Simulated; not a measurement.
# OF (doublet): the correlation ladder, def2-QZVPP

How much of the correlation energy of OF (doublet) does each wave-function method recover here?

Computed with an electronic-structure code, Gaussian basis. Level: def2-QZVPP, core rule «outside noble gas», up to 2 orbitals frozen.

Plan: UHF; ROHF; CCSD(T) on UHF.

### Step 1. The geometry

The geometry is a PBE0/def2-TZVP stationary point (not a proven minimum) of the parent state, kept for this charge and spin.

2 atoms, charge 0, spin multiplicity 2.

Atoms are counted from 1 here; the program's logs count them from 0.

No contacts short enough for the rule that draws bonds.

Geometry (Å):

```xyz
2
FO
O     0.0000    0.0000    0.0000
F     0.0000    0.0000    1.7425
```

In the tables R marks a restricted open-shell determinant and U an unrestricted one; energies count from the table's Hartree-Fock row.

### Step 2. UHF

Contents of in.yaml:

```yaml
crystal:
  periodic: [false, false, false]
  atoms:
    - {symbol: O, position_ang: [0.000000, 0.000000, 0.000000]}
    - {symbol: F, position_ang: [0.000000, 0.000000, 1.742500]}
basis:
  gaussian: {orbitals: "def2-QZVPP.json"}
magnetization: {spin_polarized: true, initial_magnetization: 1}
hamiltonian: {xc: hf}
output: {orbitals: {seedname: orbitals}}
```

Started as:

```sh
$ dft run in.yaml --threads 1 --pin off --events-out ev --progress --plain --max-ram 2393MiB
```

The program printed:

```text
Functional definition: HF
  name "HF"
  cite "Fock, Z. Phys. 61, 126 (1930) doi:10.1007/BF01340294"
  parent pbe
  exchange = exact_x
  correlation = 0
481 factors; their error is unknown
mean field evaluation 1: about -4736.1033 eV, gradient 2.2e1 eV
mean field evaluation 2: about -4736.4572 eV, gradient 2.3e1 eV
mean field evaluation 4: about -4738.2211 eV, gradient 1.6e0 eV
mean field evaluation 8: about -4738.2567 eV, gradient 2.6e-1 eV
mean field evaluation 16: about -4740.6714 eV, gradient 2.0e-1 eV
mean field evaluation 32: about -4740.6714 eV, gradient 2.0e-1 eV
mean field evaluation 64: about -4740.1994 eV, gradient 1.3e0 eV
mean field evaluation 96: about -4738.9684 eV, gradient 1.9e0 eV
mean field evaluation 128: about -4738.6604 eV, gradient 1.8e-1 eV
mean field evaluation 160: about -4738.2666 eV, gradient 3.9e-1 eV
mean field evaluation 192: about -4736.1025 eV, gradient 2.2e1 eV
mean field evaluation 224: about -4731.6696 eV, gradient 1.0e1 eV
mean field -4740.67152011 eV, -174.2164650216 hartree, gradient 8.9e-6 eV, S^2 1.570925; 7 other end points of the search recorded, 0 dependent functions left out
reference -4740.67152011 eV, -174.2164650216 hartree; 9, 8 occupied and 105, 106 virtual orbitals, 481 factors
Total energy: -4740.67152011 eV, -174.2164650216 hartree
```

Run time: 4.8 s. Hardware: 1 thread of Arm Neoverse V2, shared host.

From the report: ⟨S²⟩ of the determinant 1.571 (pure doublet: 0.75). The determinant of HF (⟨S²⟩ 1.57) is far from a pure spin state, so its energy mixes those of several spin states; that is harmless only where they are near-degenerate.

### Step 3. ROHF

in.yaml, as its differences from that of step 2:

```diff
@@ -7,3 +7,3 @@
   gaussian: {orbitals: "def2-QZVPP.json"}
-magnetization: {spin_polarized: true, initial_magnetization: 1}
+magnetization: {spin_polarized: false, initial_magnetization: 1}
 hamiltonian: {xc: hf}
```

Launched as before.

The program printed:

```text
Functional definition: HF
  name "HF"
  cite "Fock, Z. Phys. 61, 126 (1930) doi:10.1007/BF01340294"
  parent pbe
  exchange = exact_x
  correlation = 0
481 factors; their error is unknown
mean field evaluation 1: about -4735.9707 eV, gradient 2.9e1 eV
mean field evaluation 2: about -4733.9254 eV, gradient 4.4e1 eV
mean field evaluation 4: about -4738.1103 eV, gradient 1.9e0 eV
mean field evaluation 8: about -4738.1330 eV, gradient 1.1e-1 eV
mean field evaluation 16: about -4724.0823 eV, gradient 8.6e0 eV
mean field evaluation 32: about -4734.4004 eV, gradient 2.5e0 eV
mean field evaluation 64: about -4723.5851 eV, gradient 5.9e1 eV
mean field -4738.15408093 eV, -174.1239508382 hartree, gradient 5.0e-5 eV, S^2 0.750000; 0 other end points of the search recorded, 0 dependent functions left out
reference -4738.15408093 eV, -174.1239508382 hartree; 9, 8 occupied and 105, 106 virtual orbitals, 481 factors
Total energy: -4738.15408093 eV, -174.1239508382 hartree
```

Wall time 1 s (1 thread of Arm Neoverse V2, shared host).

### Step 4. CCSD(T) on UHF

Contents of in.yaml:

```yaml
crystal:
  periodic: [false, false, false]
  atoms:
    - {symbol: O, position_ang: [0.000000, 0.000000, 0.000000]}
    - {symbol: F, position_ang: [0.000000, 0.000000, 1.742500]}
basis:
  gaussian: {orbitals: "def2-QZVPP.json"}
magnetization: {spin_polarized: true, initial_magnetization: 1}
correlation: {method: ccsd_t, electrons: outside_noble_gas}
```

Started as:

```sh
$ dft run in.yaml --threads 4 --pin off --events-out ev --progress --plain --max-ram 9574MiB
```

The program printed, shortened:

```text
Functional definition: HF
  name "HF"
  cite "Fock, Z. Phys. 61, 126 (1930) doi:10.1007/BF01340294"
  parent pbe
[...]
727 factors; integrals over basis functions are off by at most 1.3e-3 eV
[...]
mean field -4740.67159964 eV, -174.2164679443 hartree, gradient 6.5e-7 eV, S^2 1.570925; 32 other end points of the search recorded, 0 dependent functions left out
determinant -4740.67159964 eV, -174.2164679443 hartree, with singles and doubles -4752.62859244 eV, -174.6558793250 hartree
determinant -4739.87057488 eV, -174.1870308272 hartree, with singles and doubles -4752.26476091 eV, -174.6425087626 hartree
determinant -4739.79339373 eV, -174.1841944724 hartree, with singles and doubles -4751.54204904 eV, -174.6159495912 hartree
determinant -4739.58545883 eV, -174.1765530055 hartree, with singles and doubles -4751.05498592 eV, -174.5980503517 hartree
[...]
determinant -4737.18990602 eV, -174.0885180635 hartree, with singles and doubles -4750.99259607 eV, -174.5957575671 hartree
determinant -4740.67159964 eV, -174.2164679443 hartree, with singles and doubles -4752.64872159 eV, -174.6566190573 hartree
determinant -4739.87057488 eV, -174.1870308272 hartree, with singles and doubles -4752.35487447 eV, -174.6458203750 hartree
determinant -4738.27791947 eV, -174.1285018206 hartree, with singles and doubles -4752.69451348 eV, -174.6583018784 hartree
2 core orbitals not correlated: weight in the atoms' cores, before any rotation towards them, 1.000 or more for the frozen orbitals, at most 0.000 for the correlated occupied ones
reference -4740.67159964 eV, -174.2164679443 hartree; 7, 6 occupied and 105, 106 virtual orbitals, 727 factors
second order -10.82072996 eV of doubles, -0.00000000 eV of singles
cycle   1  -11.97712183 eV  change    1.2e-7 eV  update   2.9e-6
perturbative correction -0.52436775 eV, -0.0192701593 hartree
Total energy: -4753.17308922 eV, -174.6758892123 hartree
```

Run time: 33 s. Hardware: 4 threads of Arm Neoverse V2, shared host; peak memory 1 GiB.

From the report: ⟨S²⟩ of the determinant 1.571 (pure doublet: 0.75); correlation -12.5015 eV; T1 0.057; largest double amplitude 0.18. The determinant of CCSD(T) (⟨S²⟩ 1.57) is far from a pure spin state, so its energy mixes those of several spin states; high orders of coupled cluster remove much of that, low ones don't.

### Step 5. All levels against the top one

No level here is safe as a reference; UCCSD(T) serves as a yardstick only. Rows without a time are mean-field rows or come out of runs for another level: lower rungs of the coupled-cluster runs, or the Hartree-Fock search.

```
  method  energy from the lowest ROHF (meV)  from UCCSD(T) (meV)  time
     ROHF                               0.0             +15019.0      
     UHF                           -2517.5             +12501.5      
    UMP2                          -13338.2              +1680.8      
   UCCSD                          -14494.6               +524.4      
UCCSD(T)                          -15019.0                    0  33 s
```

### Step 6. Outcome

| quantity | value |
| --- | --- |
| UCCSD(T) from the ROHF energy | -15.0190 eV |
| UMP2 from UCCSD(T) | +1680.8 meV |

Warnings: spin contamination.
